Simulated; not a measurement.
# LiC+ (singlet): correlated methods under varied settings at distance C1–Li2 = 2.830 Å

What do other methods and options give for LiC+ (singlet) at this geometry, and how long do they take?

The runs use an electronic-structure code, Gaussian basis; the settings change from run to run.

43 further runs of the same task are left out: 19 for a known fault of the program, 12 that didn't finish, 12 set aside as unsound or not needed. Runs told in other sessions of the task aren't counted.

## 1. The geometry

The geometry derives from a PBE0/def2-TZVP stationary point (not a proven minimum). One bond is set to the value named and the two fragments are kept rigid.

2 atoms, charge 1, spin multiplicity 1.

Atoms are counted from 1 here; the program's logs count them from 0.

No contacts short enough for the rule that draws bonds.

## 2. BCCD on RHF/6-31G

File in.yaml:

```yaml
crystal:
  periodic: [false, false, false]
  atoms:
    - {symbol: C, position_ang: [0.000000, 0.000000, 0.000000]}
    - {symbol: Li, position_ang: [0.000000, 0.000000, 2.830000]}
basis:
  gaussian: {orbitals: 6-31G}
total_charge: 1
magnetization: {spin_polarized: false}
correlation: {method: bccd, electrons: all}
accuracy: high
```

On the command line:

```console
> dft run in.yaml --threads 1 --pin off --events-out ev --progress --plain --max-ram 2393MiB
```

Standard output:

```text
Functional definition: HF
  name "HF"
  cite "Fock, Z. Phys. 61, 126 (1930) doi:10.1007/BF01340294"
  parent pbe
  exchange = exact_x
  correlation = 0
399 factors; integrals over basis functions are off by at most 3.4e-9 eV
mean field evaluation 1: about -1220.3389 eV, gradient 8.1e0 eV
mean field evaluation 2: about -1220.3430 eV, gradient 8.1e0 eV
mean field evaluation 4: about -1220.5932 eV, gradient 2.4e-1 eV
mean field evaluation 8: about -1220.5938 eV, gradient 2.3e-8 eV
mean field evaluation 16: about -1220.5879 eV, gradient 2.4e-1 eV
mean field evaluation 32: about -1220.5944 eV, gradient 2.0e-1 eV
mean field evaluation 64: about -1219.6343 eV, gradient 9.3e-1 eV
mean field evaluation 96: about -1218.4458 eV, gradient 1.4e1 eV
mean field -1220.59379961 eV, -44.8559947873 hartree, gradient 3.3e-8 eV, S^2 0.000000; 7 other end points of the search recorded, 0 dependent functions left out; unrestricted orbitals would lower it
determinant -1220.59379961 eV, -44.8559947873 hartree, with singles and doubles -1222.38026858 eV, -44.9216463111 hartree
determinant -1219.63671105 eV, -44.8208224315 hartree, with singles and doubles -1221.40315234 eV, -44.8857379518 hartree
unrestricted determinant -1221.73363257 eV, -44.8978828760 hartree, S^2 0.9760
reference -1220.59379961 eV, -44.8559947873 hartree; 4, 4 occupied and 14, 14 virtual orbitals, 399 factors
second order -1.13216155 eV of doubles, -0.00000000 eV of singles
cycle   1  -1.78015196 eV  change   -2.0e-2 eV  update   1.5e-2
cycle   2  -1.78349194 eV  change   -3.3e-3 eV  update   7.7e-3
cycle   3  -1.78710298 eV  change   -3.6e-3 eV  update   5.2e-3
cycle   4  -1.79247531 eV  change   -5.4e-3 eV  update   4.3e-3
cycle   5  -1.79840176 eV  change   -5.9e-3 eV  update   3.2e-3
cycle   6  -1.80064299 eV  change   -2.2e-3 eV  update   1.7e-3
cycle   7  -1.80148999 eV  change   -8.5e-4 eV  update   9.8e-4
cycle   8  -1.80184172 eV  change   -3.5e-4 eV  update   4.9e-4
cycle   9  -1.80197062 eV  change   -1.3e-4 eV  update   3.4e-4
cycle  10  -1.80197984 eV  change   -9.2e-6 eV  update   2.9e-4
cycle  11  -1.80194027 eV  change    4.0e-5 eV  update   2.5e-4
cycle  12  -1.80187920 eV  change    6.1e-5 eV  update   1.5e-4
cycle  13  -1.80184668 eV  change    3.3e-5 eV  update   6.3e-5
cycle  14  -1.80182583 eV  change    2.1e-5 eV  update   1.8e-5
cycle  15  -1.80181890 eV  change    6.9e-6 eV  update   6.7e-6
cycle  16  -1.80181568 eV  change    3.2e-6 eV  update   3.9e-6
cycle  17  -1.80181320 eV  change    2.5e-6 eV  update   3.2e-6
cycle  18  -1.80180994 eV  change    3.3e-6 eV  update   2.6e-6
cycle  19  -1.80180743 eV  change    2.5e-6 eV  update   1.8e-6
cycle  20  -1.80180569 eV  change    1.7e-6 eV  update   1.1e-6
cycle  21  -1.80180490 eV  change    7.9e-7 eV  update   5.6e-7
cycle  22  -1.80180463 eV  change    2.7e-7 eV  update   3.2e-7
cycle  23  -1.80180456 eV  change    7.2e-8 eV  update   2.3e-7
cycle  24  -1.80180454 eV  change    2.5e-8 eV  update   1.7e-7
cycle  25  -1.80180455 eV  change   -1.8e-8 eV  update   1.5e-7
cycle  26  -1.80180393 eV  change    6.2e-7 eV  update   3.1e-7
cycle  27  -1.80180291 eV  change    1.0e-6 eV  update   2.5e-7
cycle  28  -1.80180282 eV  change    8.2e-8 eV  update   5.1e-8
cycle  29  -1.80180278 eV  change    4.2e-8 eV  update   4.2e-8
cycle  30  -1.80180279 eV  change   -6.5e-9 eV  update   2.9e-8
cycle  31  -1.80180283 eV  change   -4.2e-8 eV  update   1.8e-8
cycle  32  -1.80180283 eV  change  -3.3e-10 eV  update   6.2e-9
cycle  33  -1.80180283 eV  change    4.4e-9 eV  update   3.2e-9
cycle  34  -1.80180282 eV  change   6.8e-10 eV  update   1.3e-9
cycle  35  -1.80180283 eV  change  -3.0e-10 eV  update  4.9e-10
Total energy: -1222.39560243 eV, -44.9222098198 hartree
```

It took 0.39 s on 1 thread of Arm Neoverse V1, shared host.

From the report: correlation -1.8018 eV; largest double amplitude 0.12.

## 3. BCCD/def2-mTZVP

File in.yaml:

```yaml
crystal:
  periodic: [false, false, false]
  atoms:
    - {symbol: C, position_ang: [0.000000, 0.000000, 0.000000]}
    - {symbol: Li, position_ang: [0.000000, 0.000000, 2.830000]}
basis:
  gaussian: {orbitals: def2-mTZVP}
total_charge: 1
magnetization: {spin_polarized: true, initial_magnetization: 0}
hamiltonian: {xc: {name: B3LYP}}
correlation: {method: bccd, electrons: outside_noble_gas}
scf: {lower_state_search: off}
```

Same command.

Standard output:

```text
Functional definition: B3LYP
  name "B3LYP"
  cite "Stephens, Devlin, Chabalowski & Frisch, J. Phys. Chem. 98, 11623 (1994) doi:10.1021/j100096a001"
  cite "Becke, Phys. Rev. A 38, 3098 (1988) doi:10.1103/PhysRevA.38.3098"
  cite "Lee, Yang & Parr, Phys. Rev. B 37, 785 (1988) doi:10.1103/PhysRevB.37.785"
  cite "Vosko, Wilk & Nusair, Can. J. Phys. 58, 1200 (1980) doi:10.1139/p80-159"
  parameter a0 = 0.2
  parameter ax = 0.72
  parameter ac = 0.81
  exchange = (1 - a0 - ax)*slater_x + ax*b88_x + a0*exact_x
  correlation = (1 - ac)*vwn_rpa_c + ac*lyp_c
these checks for a lower state are left out or cut short: stability, starts, cluster_reference, orbital_swaps, neighbouring_geometries, increment
274 factors; integrals over basis functions are off by at most 3.8e-4 eV
mean field evaluation 1: about -1225.1252 eV, gradient 1.8e1 eV
mean field evaluation 2: about -1225.1074 eV, gradient 1.9e1 eV
mean field evaluation 4: about -1227.4972 eV, gradient 1.6e0 eV
mean field evaluation 8: about -1227.5109 eV, gradient 3.5e-2 eV
mean field evaluation 16: about -1227.5109 eV, gradient 1.5e-6 eV
mean field -1227.51086066 eV, -45.1101920923 hartree, gradient 1.5e-6 eV, S^2 0.000000; 0 other end points of the search recorded, 0 dependent functions left out
2 core orbitals not correlated: weight in the atoms' cores, before any rotation towards them, 1.000 or more for the frozen orbitals, at most 0.000 for the correlated occupied ones
reference -1220.72436710 eV, -44.8607930541 hartree; 2, 2 occupied and 23, 23 virtual orbitals, 274 factors
second order -1.97593431 eV of doubles, -0.07696845 eV of singles
cycle   1  -2.48020382 eV  change   -4.3e-1 eV  update   6.0e-2
cycle   2  -2.72420084 eV  change   -2.4e-1 eV  update   3.3e-2
cycle   3  -2.76675651 eV  change   -4.3e-2 eV  update   1.9e-2
cycle   4  -2.79040595 eV  change   -2.4e-2 eV  update   1.5e-2
cycle   5  -2.82038998 eV  change   -3.0e-2 eV  update   1.1e-2
cycle   6  -2.83484936 eV  change   -1.4e-2 eV  update   5.1e-3
cycle   7  -2.83585956 eV  change   -1.0e-3 eV  update   1.7e-3
cycle   8  -2.83666911 eV  change   -8.1e-4 eV  update   5.7e-4
cycle   9  -2.83664858 eV  change    2.1e-5 eV  update   2.0e-4
cycle  10  -2.83652977 eV  change    1.2e-4 eV  update   5.8e-5
cycle  11  -2.83656005 eV  change   -3.0e-5 eV  update   1.4e-5
cycle  12  -2.83655536 eV  change    4.7e-6 eV  update   5.1e-6
cycle  13  -2.83655513 eV  change    2.2e-7 eV  update   2.0e-6
Total energy: -1223.56092223 eV, -44.9650345325 hartree
Checks for a lower state left out: stability, starts, cluster_reference, orbital_swaps, neighbouring_geometries, increment
```

It took 0.63 s on 1 thread of Arm Neoverse V1, shared host.

From the report: ⟨S²⟩ of the determinant 0.000 (pure singlet: 0.00); correlation -2.8366 eV; largest double amplitude 0.18.

## 4. MP2 on RHF/x2c-TZVPPall

File in.yaml:

```yaml
crystal:
  periodic: [false, false, false]
  atoms:
    - {symbol: C, position_ang: [0.000000, 0.000000, 0.000000]}
    - {symbol: Li, position_ang: [0.000000, 0.000000, 2.830000]}
basis:
  gaussian: {orbitals: x2c-TZVPPall}
total_charge: 1
magnetization: {spin_polarized: false}
correlation: {method: mp2, electrons: outside_noble_gas}
accuracy: high
output: {forces: true}
```

Same command.

Standard output:

```text
Functional definition: HF
  name "HF"
  cite "Fock, Z. Phys. 61, 126 (1930) doi:10.1007/BF01340294"
  parent pbe
  exchange = exact_x
  correlation = 0
723 factors; integrals over basis functions are off by at most 3.1e-9 eV
mean field evaluation 1: about -1220.9754 eV, gradient 1.1e1 eV
mean field evaluation 2: about -1220.9749 eV, gradient 1.1e1 eV
mean field evaluation 4: about -1221.3486 eV, gradient 3.6e-1 eV
mean field evaluation 8: about -1221.3493 eV, gradient 2.6e-4 eV
mean field evaluation 16: about -1220.4488 eV, gradient 1.2e-1 eV
mean field evaluation 32: about -1221.3491 eV, gradient 8.7e-2 eV
mean field -1221.34926828 eV, -44.8837577491 hartree, gradient 6.2e-9 eV, S^2 0.000000; 7 other end points of the search recorded, 0 dependent functions left out; unrestricted orbitals would lower it
unrestricted determinant -1222.74894128 eV, -44.9351947832 hartree, S^2 1.0014
2 core orbitals not correlated: weight in the atoms' cores, before any rotation towards them, 1.000 or more for the frozen orbitals, at most 0.000 for the correlated occupied ones
reference -1221.34926828 eV, -44.8837577491 hartree; 2, 2 occupied and 46, 46 virtual orbitals, 723 factors
second order -2.29479776 eV of doubles, -0.00000000 eV of singles
the calculation of the forces begins
mean field evaluation 64: about -1221.3493 eV, gradient 6.3e-9 eV
Total energy: -1223.64406604 eV, -44.9680900111 hartree
Relativity: scalar
Atom 0 at     0.000000     0.000000     0.000000 Å, force     0.000000    -0.000000     0.508586 eV/Å
Atom 1 at     0.000000     0.000000     2.830000 Å, force    -0.000000     0.000000    -0.508586 eV/Å
Dipole moment:     0.000000     0.000000     1.596060 e Å
```

Wall time 0.75 s (1 thread of Arm Neoverse V1, shared host).

## 5. HF/x2c-TZVPPall

Changes to in.yaml since step 4:

```diff
@@ -9,4 +9,3 @@
 magnetization: {spin_polarized: false}
-correlation: {method: mp2, electrons: outside_noble_gas}
-accuracy: high
-output: {forces: true}
+hamiltonian: {xc: hf}
+output: {forces: true, orbitals: {seedname: orbitals}}
```

Launched as before.

Standard output:

```text
Functional definition: HF
  name "HF"
  cite "Fock, Z. Phys. 61, 126 (1930) doi:10.1007/BF01340294"
  parent pbe
  exchange = exact_x
  correlation = 0
394 factors; their error is unknown
mean field evaluation 1: about -1220.9779 eV, gradient 1.1e1 eV
mean field evaluation 2: about -1221.3422 eV, gradient 1.6e0 eV
mean field evaluation 4: about -1221.3501 eV, gradient 7.3e-2 eV
mean field evaluation 8: about -1221.3493 eV, gradient 1.3e-5 eV
mean field evaluation 16: about -1220.9563 eV, gradient 9.1e-1 eV
mean field evaluation 32: about -1220.6647 eV, gradient 2.9e0 eV
mean field -1221.34926266 eV, -44.8837575424 hartree, gradient 1.6e-5 eV, S^2 0.000000; 3 other end points of the search recorded, 0 dependent functions left out
the calculation of the forces begins
reference -1221.34926266 eV, -44.8837575424 hartree; 4, 4 occupied and 46, 46 virtual orbitals, 394 factors
Total energy: -1221.34926266 eV, -44.8837575424 hartree
Relativity: scalar
Atom 0 at     0.000000     0.000000     0.000000 Å, force     0.000000     0.000000     0.536835 eV/Å
Atom 1 at     0.000000     0.000000     2.830000 Å, force    -0.000000    -0.000000    -0.536835 eV/Å
Dipole moment:     0.000000    -0.000000     1.615183 e Å
```

Run time: 0.27 s. Hardware: 1 thread of Arm Neoverse V1, shared host.

## 6. FCI states/6-31G

File in.yaml:

```yaml
crystal:
  periodic: [false, false, false]
  atoms:
    - {symbol: C, position_ang: [0.000000, 0.000000, 0.000000]}
    - {symbol: Li, position_ang: [0.000000, 0.000000, 2.830000]}
basis:
  gaussian: {orbitals: 6-31G, fitting: {mean_field: def2-universal-jkfit}}
total_charge: 1
correlation: {active_space: {window: {electrons: 4, orbitals: 16}, states: [{multiplicity: 1, weights: [1, 1, 1, 1]}], fixed_orbitals: true}}
```

The command is unchanged.

Standard output:

```text
Functional definition: HF
  name "HF"
  cite "Fock, Z. Phys. 61, 126 (1930) doi:10.1007/BF01340294"
  parent pbe
  exchange = exact_x
  correlation = 0
126 factors; integrals over basis functions are off by at most 5.4e-2 eV
mean field evaluation 1: about -1220.3439 eV, gradient 8.1e0 eV
mean field evaluation 2: about -1220.5896 eV, gradient 8.7e-1 eV
mean field evaluation 4: about -1220.5938 eV, gradient 3.3e-4 eV
mean field evaluation 8: about -1219.6361 eV, gradient 2.6e-1 eV
mean field evaluation 16: about -1220.1165 eV, gradient 1.7e0 eV
mean field -1220.59384018 eV, -44.8559962783 hartree, gradient 1.5e-6 eV, S^2 0.000000; 7 other end points of the search recorded, 0 dependent functions left out
reference -1220.59384018 eV, -44.8559962783 hartree; 4, 4 occupied and 14, 14 virtual orbitals, 126 factors
state -1222.42836395 eV, -44.9234137835 hartree
state -1222.11220304 eV, -44.9117950842 hartree
state -1222.11220304 eV, -44.9117950841 hartree
state -1221.53889761 eV, -44.8907264985 hartree
Total energy: -1222.04791691 eV, -44.9094326126 hartree
```

It took 1.6 s on 1 thread of Arm Neoverse V1, shared host.

## 7. BCCD(T) on RHF/x2c-TZVPPall

File in.yaml:

```yaml
crystal:
  periodic: [false, false, false]
  atoms:
    - {symbol: C, position_ang: [0.000000, 0.000000, 0.000000]}
    - {symbol: Li, position_ang: [0.000000, 0.000000, 2.830000]}
basis:
  gaussian: {orbitals: x2c-TZVPPall, fitting: {mean_field: def2-universal-jkfit}}
total_charge: 1
magnetization: {spin_polarized: false}
correlation: {method: bccd_t, electrons: valence}
scf: {omitted_lower_state_checks: [cluster_reference]}
```

Launched as before.

Standard output:

```text
Functional definition: HF
  name "HF"
  cite "Fock, Z. Phys. 61, 126 (1930) doi:10.1007/BF01340294"
  parent pbe
  exchange = exact_x
  correlation = 0
these checks for a lower state are left out or cut short: cluster_reference
126 factors; integrals over basis functions are off by at most 2.9e0 eV
mean field evaluation 1: about -1220.9752 eV, gradient 1.1e1 eV
mean field evaluation 2: about -1221.3416 eV, gradient 1.6e0 eV
mean field evaluation 4: about -1221.3495 eV, gradient 7.3e-2 eV
mean field evaluation 8: about -1220.3858 eV, gradient 2.8e0 eV
mean field evaluation 16: about -1220.8295 eV, gradient 6.6e0 eV
mean field -1221.34951444 eV, -44.8837667953 hartree, gradient 2.2e-6 eV, S^2 0.000000; 7 other end points of the search recorded, 0 dependent functions left out; unrestricted orbitals would lower it
1 core orbitals not correlated: weight in the atoms' cores, before any rotation towards them, 1.000 or more for the frozen orbitals, at most 0.000 for the correlated occupied ones
reference -1221.34951444 eV, -44.8837667953 hartree; 3, 3 occupied and 46, 46 virtual orbitals, 126 factors
second order -3.05132603 eV of doubles, -0.00000000 eV of singles
cycle   1  -3.65200726 eV  change   -6.0e-1 eV  update   6.2e-2
cycle   2  -3.95073826 eV  change   -3.0e-1 eV  update   3.4e-2
cycle   3  -3.98463638 eV  change   -3.4e-2 eV  update   2.0e-2
cycle   4  -4.00792087 eV  change   -2.3e-2 eV  update   1.5e-2
cycle   5  -4.05123569 eV  change   -4.3e-2 eV  update   1.1e-2
cycle   6  -4.05989825 eV  change   -8.7e-3 eV  update   4.0e-3
cycle   7  -4.06109509 eV  change   -1.2e-3 eV  update   1.6e-3
cycle   8  -4.06244104 eV  change   -1.3e-3 eV  update   5.3e-4
cycle   9  -4.06246125 eV  change   -2.0e-5 eV  update   2.0e-4
cycle  10  -4.06229839 eV  change    1.6e-4 eV  update   6.4e-5
cycle  11  -4.06233140 eV  change   -3.3e-5 eV  update   1.6e-5
cycle  12  -4.06232912 eV  change    2.3e-6 eV  update   5.6e-6
perturbative correction -0.09812250 eV, -0.0036059354 hartree
Total energy: -1225.50996607 eV, -45.0366605724 hartree
Relativity: scalar
Checks for a lower state left out: cluster_reference
```

Wall time 0.42 s (1 thread of Arm Neoverse V1, shared host).

From the report: correlation -4.1605 eV; largest double amplitude 0.17.

## 8. NEVPT4(SD)(4,6)/def2-SVP

File in.yaml:

```yaml
crystal:
  periodic: [false, false, false]
  atoms:
    - {symbol: C, position_ang: [0.000000, 0.000000, 0.000000]}
    - {symbol: Li, position_ang: [0.000000, 0.000000, 2.830000]}
basis:
  gaussian: {orbitals: def2-SVP}
total_charge: 1
correlation: {method: fic_nevpt4_sd, electrons: valence, active_space: {window: {electrons: 4, orbitals: 6}}}
```

Same command.

Standard output:

```text
Functional definition: HF
  name "HF"
  cite "Fock, Z. Phys. 61, 126 (1930) doi:10.1007/BF01340294"
  parent pbe
  exchange = exact_x
  correlation = 0
273 factors; integrals over basis functions are off by at most 3.1e-4 eV
mean field evaluation 1: about -1219.2292 eV, gradient 8.3e0 eV
mean field evaluation 2: about -1219.2289 eV, gradient 8.3e0 eV
mean field evaluation 4: about -1219.5090 eV, gradient 2.9e-1 eV
mean field evaluation 8: about -1219.5091 eV, gradient 1.5e-6 eV
mean field evaluation 16: about -1218.6059 eV, gradient 4.8e-4 eV
mean field evaluation 32: about -1219.4364 eV, gradient 1.0e0 eV
mean field -1219.50911811 eV, -44.8161334778 hartree, gradient 7.9e-7 eV, S^2 0.000000; 7 other end points of the search recorded, 0 dependent functions left out; unrestricted orbitals would lower it
reference -1219.50911811 eV, -44.8161334778 hartree; 4, 4 occupied and 19, 19 virtual orbitals, 273 factors
state -1221.40074709 eV, -44.8856495604 hartree
state -1221.40074709 eV, -44.8856495604 hartree; corrected -1222.22293359 eV, -44.9158643571 hartree
state -1221.33280645 eV, -44.8831527880 hartree
state -1221.33280645 eV, -44.8831527880 hartree; corrected -1222.15642849 eV, -44.9134203395 hartree
state -1221.40074709 eV, -44.8856495604 hartree; corrected -1222.22293359 eV, -44.9158643571 hartree
1 active orbitals were swapped for others, from the solution at -1221.33197154 eV, -44.8831221056 hartree to that at -1221.39966527 eV, -44.8856098043 hartree; typed "places" are swapped only where nearly empty or full, and so, without "given_window_search", are "orbital_numbers", "shells" and a window whose orbitals a file names under [Active]
Total energy: -1222.22293359 eV, -44.9158643571 hartree
```

It took 1.4 s on 1 thread of Arm Neoverse V1, shared host.

From the report: 117 determinants; active occupations 1.94, 1.82, 0.16, 0.06, 0.02, 0.01.

## 9. CASCI(2,3)/STO-3G

File in.yaml:

```yaml
crystal:
  periodic: [false, false, false]
  atoms:
    - {symbol: C, position_ang: [0.000000, 0.000000, 0.000000]}
    - {symbol: Li, position_ang: [0.000000, 0.000000, 2.830000]}
basis:
  gaussian: {orbitals: STO-3G, fitting: {mean_field: def2-universal-jkfit}}
total_charge: 1
correlation: {active_space: {window: {electrons: 2, orbitals: 3}, fixed_orbitals: true}}
```

Same command.

Standard output:

```text
Functional definition: HF
  name "HF"
  cite "Fock, Z. Phys. 61, 126 (1930) doi:10.1007/BF01340294"
  parent pbe
  exchange = exact_x
  correlation = 0
126 factors; integrals over basis functions are off by at most 3.8e-3 eV
mean field evaluation 1: about -1205.3780 eV, gradient 3.2e0 eV
mean field evaluation 2: about -1205.4657 eV, gradient 8.8e-1 eV
mean field evaluation 4: about -1205.4753 eV, gradient 6.3e-4 eV
mean field evaluation 8: about -1203.7723 eV, gradient 1.4e0 eV
mean field evaluation 16: about -1204.6724 eV, gradient 2.2e0 eV
mean field -1205.47534087 eV, -44.3004016765 hartree, gradient 3.8e-7 eV, S^2 0.000000; 5 other end points of the search recorded, 0 dependent functions left out
reference -1205.47534087 eV, -44.3004016765 hartree; 4, 4 occupied and 6, 6 virtual orbitals, 126 factors
state -1205.48913140 eV, -44.3009084692 hartree
WARN: the results are in doubt because the space or a class takes a part of the degenerate orbitals at -2.1127 eV
Total energy: -1205.48913140 eV, -44.3009084692 hartree
In doubt: the space or a class takes a part of the degenerate orbitals at -2.1127 eV
```

It took 0.09 s on 1 thread of Arm Neoverse V1, shared host.

From the report: 5 determinants; active occupations 2.00, 0.00, 0.00. Mind the lines of doubt at the end of the log.

(Continued in part 2 of 2.)
